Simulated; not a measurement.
# AlBe (doublet): PBE, r2SCAN, PBE0, B3LYP, r2SCANh, BHLYP over vertical spin and charge gaps, aug-cc-pVDZ, part 2 of 3

Gaussian basis; aug-cc-pVDZ, all electrons in the functionals. Earlier steps stand in the parts before.

### 14 PBE0, charge 0, doublet

File in.yaml:

```yaml
crystal:
  periodic: [false, false, false]
  atoms:
    - {symbol: Al, position_ang: [0.000000, 0.000000, 0.000000]}
    - {symbol: Be, position_ang: [0.000000, 0.000000, 2.412500]}
basis:
  gaussian: {orbitals: aug-cc-pVDZ}
magnetization: {spin_polarized: true, initial_magnetization: 1}
hamiltonian: {xc: {name: PBE0}}
output: {forces: true, orbitals: {seedname: orbitals}}
```

Launch:

```bash
$ dft run in.yaml --threads 1 --pin off --events-out ev --progress --plain --max-ram 2393MiB
```

The log of the run, shortened:

```text
Functional definition: PBE0
  name "PBE0"
  cite "Adamo & Barone, J. Chem. Phys. 110, 6158 (1999) doi:10.1063/1.478522"
  cite "Perdew, Burke & Ernzerhof, Phys. Rev. Lett. 77, 3865 (1996) doi:10.1103/PhysRevLett.77.3865"
  parent pbe
[...]
483 factors; integrals over basis functions are off by at most 6.8e-4 eV
[...]
mean field -6990.88362943 eV, -256.9102347905 hartree, gradient 8.9e-8 eV, S^2 0.782307; 5 other end points of the search recorded, 0 dependent functions left out
[...]
reference -6990.88367612 eV, -256.9102365062 hartree; 9, 8 occupied and 41, 42 virtual orbitals, 483 factors
Total energy: -6990.88367612 eV, -256.9102365062 hartree
Atom 0 at     0.000000     0.000000     0.000000 Å, force    -0.000000     0.000000    -0.070828 eV/Å
Atom 1 at     0.000000     0.000000     2.412500 Å, force    -0.000000    -0.000000     0.070828 eV/Å
Dipole moment:     0.000000     0.000000     0.047507 e Å
```

Run time: 9 s. Hardware: 1 thread of Arm Neoverse V2, shared host.

From the report: ⟨S²⟩ of the determinant 0.782 (pure doublet: 0.75).

### 15 PBE0, charge -1, singlet

File in.yaml:

```yaml
crystal:
  periodic: [false, false, false]
  atoms:
    - {symbol: Al, position_ang: [0.000000, 0.000000, 0.000000]}
    - {symbol: Be, position_ang: [0.000000, 0.000000, 2.412500]}
basis:
  gaussian: {orbitals: aug-cc-pVDZ}
total_charge: -1
magnetization: {spin_polarized: true, initial_magnetization: 0}
hamiltonian: {xc: {name: PBE0}}
output: {orbitals: {seedname: orbitals}}
```

The command is unchanged.

The log of the run, shortened:

```text
Functional definition: PBE0
  name "PBE0"
  cite "Adamo & Barone, J. Chem. Phys. 110, 6158 (1999) doi:10.1063/1.478522"
  cite "Perdew, Burke & Ernzerhof, Phys. Rev. Lett. 77, 3865 (1996) doi:10.1103/PhysRevLett.77.3865"
  parent pbe
[...]
505 factors; their error is unknown
[...]
mean field -6991.92302421 eV, -256.9484318440 hartree, gradient 4.8e-6 eV, S^2 1.012330; 15 other end points of the search recorded, 0 dependent functions left out
reference -6991.92305443 eV, -256.9484329546 hartree; 9, 9 occupied and 41, 41 virtual orbitals, 505 factors
Total energy: -6991.92305443 eV, -256.9484329546 hartree
```

It took 15 s on 1 thread of Arm Neoverse V2, shared host.

From the report: ⟨S²⟩ of the determinant 1.012 (pure singlet: 0.00). The determinant of PBE0 (⟨S²⟩ 1.01) is far from a pure spin state, so its energy mixes those of several spin states; that is harmless only where they are near-degenerate.

From charge 0, doublet: -1.039 eV.

Orbitals, density, ELF and potential are computed afterwards from the orbital file.

Frontier orbitals at PBE0/aug-cc-pVDZ (alpha spin), with the share of their density that lies nearest to each atom:

```
orbital  energy (eV)             lies on
   HOMO         0.37  Al1 62 %; Be2 38 %
   LUMO         1.86  Be2 57 %; Al1 43 %
```

ELF in a plane through or near 2 of the atoms.

Values, 10 rows by 14 columns:
```
0.00 0.03 0.13 0.27 0.32 0.30 0.22 0.19 0.23 0.27 0.21 0.12 0.03 0.00
0.02 0.15 0.42 0.64 0.68 0.60 0.40 0.35 0.53 0.69 0.67 0.54 0.22 0.03
0.06 0.32 0.68 0.84 0.85 0.77 0.57 0.51 0.73 0.86 0.86 0.78 0.51 0.12
0.14 0.58 0.87 0.89 0.56 0.34 0.61 0.71 0.85 0.85 0.92 0.90 0.76 0.32
0.22 0.73 0.92 0.30 0.34 0.70 0.18 0.77 0.10 0.21 0.44 0.90 0.84 0.47
0.24 0.76 0.92 0.14 0.67 0.78 0.13 0.76 0.13 0.99 0.18 0.89 0.86 0.50
0.18 0.68 0.91 0.69 0.15 0.13 0.38 0.76 0.56 0.25 0.79 0.91 0.81 0.41
0.09 0.46 0.80 0.90 0.86 0.75 0.64 0.62 0.82 0.90 0.90 0.86 0.66 0.21
0.04 0.26 0.60 0.79 0.81 0.72 0.52 0.45 0.67 0.81 0.81 0.72 0.41 0.08
0.01 0.08 0.25 0.44 0.50 0.44 0.30 0.26 0.37 0.49 0.45 0.30 0.09 0.01
```
The map spans 7.6 Å across and 5.2 Å up, centred on the molecule. Atoms in the plane (x, y in Å): Al1 (-1.2, 0.0), Be2 (1.2, 0.0).

On the surface of density 0.002 e/bohr³ the electrostatic potential runs from -4.93 to -3.52 V.

The spin density lies nearest to Al1 61 % (both signs); Be2 39 % (both signs).

### 16 PBE0, charge -1, triplet

Edit in.yaml of step 15 so:

```diff
@@ -8,3 +8,3 @@
 total_charge: -1
-magnetization: {spin_polarized: true, initial_magnetization: 0}
+magnetization: {spin_polarized: true, initial_magnetization: 2}
 hamiltonian: {xc: {name: PBE0}}
```

The command is unchanged.

The log of the run, shortened:

```text
Functional definition: PBE0
  name "PBE0"
  cite "Adamo & Barone, J. Chem. Phys. 110, 6158 (1999) doi:10.1063/1.478522"
  cite "Perdew, Burke & Ernzerhof, Phys. Rev. Lett. 77, 3865 (1996) doi:10.1103/PhysRevLett.77.3865"
  parent pbe
[...]
505 factors; their error is unknown
[...]
mean field -6992.06480239 eV, -256.9536420961 hartree, gradient 1.2e-5 eV, S^2 2.090578; 6 other end points of the search recorded, 0 dependent functions left out
reference -6992.06483607 eV, -256.9536433337 hartree; 10, 8 occupied and 40, 42 virtual orbitals, 505 factors
Total energy: -6992.06483607 eV, -256.9536433337 hartree
```

Run time: 4.1 s. Hardware: 1 thread of Arm Neoverse V2, shared host.

From the report: ⟨S²⟩ of the determinant 2.091 (pure triplet: 2.00).

From charge 0, doublet: -1.181 eV.

The fields below are evaluated on a grid from the run's orbitals.

Frontier orbitals at PBE0/aug-cc-pVDZ (alpha spin), with the share of their density that lies nearest to each atom:

```
orbital  energy (eV)             lies on
 HOMO-1         0.27  Al1 64 %; Be2 36 %
   HOMO         0.27  Al1 64 %; Be2 36 %
   LUMO         1.90  Be2 63 %; Al1 37 %
```

ELF in a plane through or near 2 of the atoms.

Values, 10 rows by 14 columns:
```
0.00 0.03 0.13 0.27 0.34 0.32 0.24 0.19 0.21 0.23 0.17 0.10 0.02 0.00
0.02 0.15 0.42 0.64 0.68 0.61 0.42 0.35 0.50 0.63 0.62 0.51 0.23 0.04
0.05 0.31 0.67 0.83 0.85 0.77 0.58 0.52 0.71 0.82 0.83 0.78 0.56 0.15
0.12 0.55 0.86 0.89 0.55 0.35 0.62 0.71 0.84 0.82 0.92 0.92 0.84 0.45
0.19 0.70 0.91 0.29 0.35 0.70 0.18 0.77 0.10 0.21 0.49 0.94 0.92 0.66
0.21 0.72 0.91 0.13 0.67 0.78 0.13 0.76 0.14 0.99 0.23 0.94 0.93 0.69
0.16 0.64 0.89 0.68 0.15 0.13 0.38 0.76 0.55 0.24 0.80 0.94 0.90 0.58
0.08 0.44 0.79 0.89 0.85 0.75 0.65 0.63 0.80 0.88 0.89 0.87 0.74 0.30
0.04 0.25 0.59 0.78 0.81 0.73 0.53 0.46 0.64 0.77 0.78 0.71 0.45 0.10
0.01 0.07 0.26 0.45 0.51 0.46 0.32 0.27 0.34 0.43 0.39 0.26 0.08 0.01
```
The map spans 7.6 Å across and 5.2 Å up, centred on the molecule. Atoms in the plane (x, y in Å): Al1 (-1.2, 0.0), Be2 (1.2, 0.0).

On the surface of density 0.002 e/bohr³ the electrostatic potential runs from -4.95 to -3.73 V.

The spin density lies nearest to Al1 63 %; Be2 37 %.

### 17 PBE0, charge 0, quartet

Edit in.yaml of step 16 so:

```diff
@@ -7,4 +7,3 @@
   gaussian: {orbitals: aug-cc-pVDZ}
-total_charge: -1
-magnetization: {spin_polarized: true, initial_magnetization: 2}
+magnetization: {spin_polarized: true, initial_magnetization: 3}
 hamiltonian: {xc: {name: PBE0}}
```

The command is unchanged.

The log of the run, shortened:

```text
Functional definition: PBE0
  name "PBE0"
  cite "Adamo & Barone, J. Chem. Phys. 110, 6158 (1999) doi:10.1063/1.478522"
  cite "Perdew, Burke & Ernzerhof, Phys. Rev. Lett. 77, 3865 (1996) doi:10.1103/PhysRevLett.77.3865"
  parent pbe
[...]
505 factors; their error is unknown
[...]
mean field -6989.89375425 eV, -256.8738575487 hartree, gradient 1.8e-6 eV, S^2 3.755074; 6 other end points of the search recorded, 0 dependent functions left out
reference -6989.89380998 eV, -256.8738595964 hartree; 10, 7 occupied and 40, 43 virtual orbitals, 505 factors
Total energy: -6989.89380998 eV, -256.8738595964 hartree
```

Run time: 6.5 s. Hardware: 1 thread of Arm Neoverse V2, shared host.

From the report: ⟨S²⟩ of the determinant 3.755 (pure quartet: 3.75).

From charge 0, doublet: +0.990 eV.

### 18 PBE0, charge 1, singlet

File in.yaml:

```yaml
crystal:
  periodic: [false, false, false]
  atoms:
    - {symbol: Al, position_ang: [0.000000, 0.000000, 0.000000]}
    - {symbol: Be, position_ang: [0.000000, 0.000000, 2.412500]}
basis:
  gaussian: {orbitals: aug-cc-pVDZ}
total_charge: 1
magnetization: {spin_polarized: true, initial_magnetization: 0}
hamiltonian: {xc: {name: PBE0}}
output: {forces: true, orbitals: {seedname: orbitals}}
```

Launched as before.

The log of the run, shortened:

```text
Functional definition: PBE0
  name "PBE0"
  cite "Adamo & Barone, J. Chem. Phys. 110, 6158 (1999) doi:10.1063/1.478522"
  cite "Perdew, Burke & Ernzerhof, Phys. Rev. Lett. 77, 3865 (1996) doi:10.1103/PhysRevLett.77.3865"
  parent pbe
[...]
483 factors; integrals over basis functions are off by at most 6.8e-4 eV
[...]
mean field -6984.60855803 eV, -256.6796301697 hartree, gradient 5.4e-6 eV, S^2 0.000000; 2 other end points of the search recorded, 0 dependent functions left out
[...]
reference -6984.60858534 eV, -256.6796311734 hartree; 8, 8 occupied and 42, 42 virtual orbitals, 483 factors
Total energy: -6984.60858534 eV, -256.6796311734 hartree
Atom 0 at     0.000000     0.000000     0.000000 Å, force     0.000000    -0.000000    -1.374866 eV/Å
Atom 1 at     0.000000     0.000000     2.412500 Å, force    -0.000000    -0.000000     1.374866 eV/Å
Dipole moment:     0.000000    -0.000000     0.595034 e Å
```

Wall time 2.4 s (1 thread of Arm Neoverse V2, shared host).

From the report: ⟨S²⟩ of the determinant 0.000 (pure singlet: 0.00).

From charge 0, doublet: +6.275 eV.

Orbitals, density, ELF and potential are computed afterwards from the orbital file.

Frontier orbitals at PBE0/aug-cc-pVDZ (alpha spin), with the share of their density that lies nearest to each atom:

| orbital | energy (eV) | lies on |
| --- | --- | --- |
| HOMO | -11.73 | Be2 51 %; Al1 49 % |
| LUMO | -8.10 | Al1 58 %; Be2 42 % |

ELF in a plane through or near 2 of the atoms.

Values, 10 rows by 14 columns:
```
0.00 0.00 0.00 0.02 0.03 0.01 0.00 0.00 0.01 0.02 0.01 0.00 0.00 0.00
0.00 0.02 0.34 0.73 0.69 0.24 0.03 0.03 0.30 0.62 0.51 0.21 0.01 0.00
0.00 0.24 0.90 0.98 0.95 0.62 0.18 0.24 0.75 0.94 0.95 0.83 0.18 0.00
0.03 0.81 1.00 0.99 0.63 0.32 0.58 0.81 0.95 0.91 0.99 0.99 0.84 0.05
0.12 0.97 1.00 0.44 0.34 0.70 0.29 0.97 0.19 0.21 0.51 1.00 0.98 0.22
0.15 0.98 1.00 0.21 0.67 0.78 0.22 0.97 0.14 0.99 0.18 0.99 0.98 0.27
0.07 0.93 1.00 0.84 0.18 0.13 0.46 0.93 0.76 0.25 0.88 1.00 0.95 0.13
0.01 0.55 0.99 0.99 0.94 0.69 0.40 0.55 0.91 0.97 0.99 0.97 0.53 0.01
0.00 0.12 0.76 0.96 0.91 0.50 0.10 0.14 0.62 0.89 0.88 0.64 0.08 0.00
0.00 0.00 0.05 0.22 0.24 0.06 0.00 0.01 0.07 0.18 0.09 0.02 0.00 0.00
```
The map spans 7.6 Å across and 5.2 Å up, centred on the molecule. Atoms in the plane (x, y in Å): Al1 (-1.2, 0.0), Be2 (1.2, 0.0).

log10 of the density (e/Å³) in the same plane.

Ten even steps from ' ' (-4.0) to '@' (1.7):
```
        ......................................          
    ......::::::::::::::::::::::::::::::::::....        
  ....::::::----------------------------::::::::....    
....::::------========------------------------::::....  
....::------============================------::::....  
..::::--========++++++======================----::::....
..::----====++++++++++++++++++++++++++++======----::::..
::::--====++++++******++++++++++++++++++++++====--::::..
::----==++++++**##%%%%##**++******####**++++====----::..
::----==++++****%%@@@@##**********%%%%##++++====----::..
::----==++++****%%@@@@%%**********%%@@##++++====----::..
::----==++++++**##%%%%##**++************++++====----::..
::::--====++++++********++++++++++++++++++++====--::::..
..::----====++++++++++++++++++++++++++++======----::::..
..::::--========++++++======================----::::....
....::------============================------::::....  
....::::------========------------------------::::....  
  ....::::::----------------------------::::::::....    
    ......::::::::::::::::::::::::::::::::::....        
        ......................................          
```
The map spans 7.6 Å across and 5.2 Å up, centred on the molecule. Atoms in the plane (x, y in Å): Al1 (-1.2, 0.0), Be2 (1.2, 0.0).

On the surface of density 0.002 e/bohr³ the electrostatic potential runs from 5.23 to 7.40 V.

### 19 PBE0, charge 1, triplet

Edit in.yaml of step 18 so:

```diff
@@ -8,3 +8,3 @@
 total_charge: 1
-magnetization: {spin_polarized: true, initial_magnetization: 0}
+magnetization: {spin_polarized: true, initial_magnetization: 2}
 hamiltonian: {xc: {name: PBE0}}
```

Same command.

The log of the run, shortened:

```text
Functional definition: PBE0
  name "PBE0"
  cite "Adamo & Barone, J. Chem. Phys. 110, 6158 (1999) doi:10.1063/1.478522"
  cite "Perdew, Burke & Ernzerhof, Phys. Rev. Lett. 77, 3865 (1996) doi:10.1103/PhysRevLett.77.3865"
  parent pbe
[...]
483 factors; integrals over basis functions are off by at most 6.8e-4 eV
[...]
mean field -6983.30129343 eV, -256.6315890819 hartree, gradient 1.7e-6 eV, S^2 2.012728; 9 other end points of the search recorded, 0 dependent functions left out
[...]
reference -6983.30132502 eV, -256.6315902428 hartree; 9, 7 occupied and 41, 43 virtual orbitals, 483 factors
Total energy: -6983.30132502 eV, -256.6315902428 hartree
Atom 0 at     0.000000     0.000000     0.000000 Å, force    -0.000000    -0.000000    -0.177460 eV/Å
Atom 1 at     0.000000     0.000000     2.412500 Å, force     0.000000     0.000000     0.177460 eV/Å
Dipole moment:     0.000000     0.222816     0.236979 e Å
```

Wall time 6 s (1 thread of Arm Neoverse V2, shared host).

From the report: ⟨S²⟩ of the determinant 2.013 (pure triplet: 2.00).

From charge 0, doublet: +7.582 eV.

### 20 B3LYP, charge 0, doublet

File in.yaml:

```yaml
crystal:
  periodic: [false, false, false]
  atoms:
    - {symbol: Al, position_ang: [0.000000, 0.000000, 0.000000]}
    - {symbol: Be, position_ang: [0.000000, 0.000000, 2.412500]}
basis:
  gaussian: {orbitals: aug-cc-pVDZ}
magnetization: {spin_polarized: true, initial_magnetization: 1}
hamiltonian: {xc: {name: B3LYP}}
```

Same command.

The log of the run, shortened:

```text
Functional definition: B3LYP
  name "B3LYP"
  cite "Stephens, Devlin, Chabalowski & Frisch, J. Phys. Chem. 98, 11623 (1994) doi:10.1021/j100096a001"
  cite "Becke, Phys. Rev. A 38, 3098 (1988) doi:10.1103/PhysRevA.38.3098"
  cite "Lee, Yang & Parr, Phys. Rev. B 37, 785 (1988) doi:10.1103/PhysRevB.37.785"
  cite "Vosko, Wilk & Nusair, Can. J. Phys. 58, 1200 (1980) doi:10.1139/p80-159"
[...]
500 factors; their error is unknown
[...]
mean field -6995.42981627 eV, -257.0773040754 hartree, gradient 3.4e-6 eV, S^2 0.753844; 9 other end points of the search recorded, 0 dependent functions left out
reference -6995.43004328 eV, -257.0773124179 hartree; 9, 8 occupied and 41, 42 virtual orbitals, 500 factors
Total energy: -6995.43004328 eV, -257.0773124179 hartree
```

It took 4.9 s on 1 thread of Arm Neoverse V2, shared host.

From the report: ⟨S²⟩ of the determinant 0.754 (pure doublet: 0.75).

### 21 B3LYP, charge -1, singlet

Edit in.yaml of step 20 so:

```diff
@@ -7,3 +7,4 @@
   gaussian: {orbitals: aug-cc-pVDZ}
-magnetization: {spin_polarized: true, initial_magnetization: 1}
+total_charge: -1
+magnetization: {spin_polarized: true, initial_magnetization: 0}
 hamiltonian: {xc: {name: B3LYP}}
```

Same command.

The log of the run, shortened:

```text
Functional definition: B3LYP
  name "B3LYP"
  cite "Stephens, Devlin, Chabalowski & Frisch, J. Phys. Chem. 98, 11623 (1994) doi:10.1021/j100096a001"
  cite "Becke, Phys. Rev. A 38, 3098 (1988) doi:10.1103/PhysRevA.38.3098"
  cite "Lee, Yang & Parr, Phys. Rev. B 37, 785 (1988) doi:10.1103/PhysRevB.37.785"
  cite "Vosko, Wilk & Nusair, Can. J. Phys. 58, 1200 (1980) doi:10.1139/p80-159"
[...]
500 factors; their error is unknown
[...]
mean field -6996.40076956 eV, -257.1129859504 hartree, gradient 3.9e-6 eV, S^2 1.007504; 17 other end points of the search recorded, 0 dependent functions left out
reference -6996.40093070 eV, -257.1129918725 hartree; 9, 9 occupied and 41, 41 virtual orbitals, 500 factors
Total energy: -6996.40093070 eV, -257.1129918725 hartree
```

It took 20 s on 1 thread of Arm Neoverse V2, shared host.

From the report: ⟨S²⟩ of the determinant 1.008 (pure singlet: 0.00). The determinant of B3LYP (⟨S²⟩ 1.01) is far from a pure spin state, so its energy mixes those of several spin states; that is harmless only where they are near-degenerate.

From charge 0, doublet: -0.971 eV.

(Part 2 of 3 ends here.)
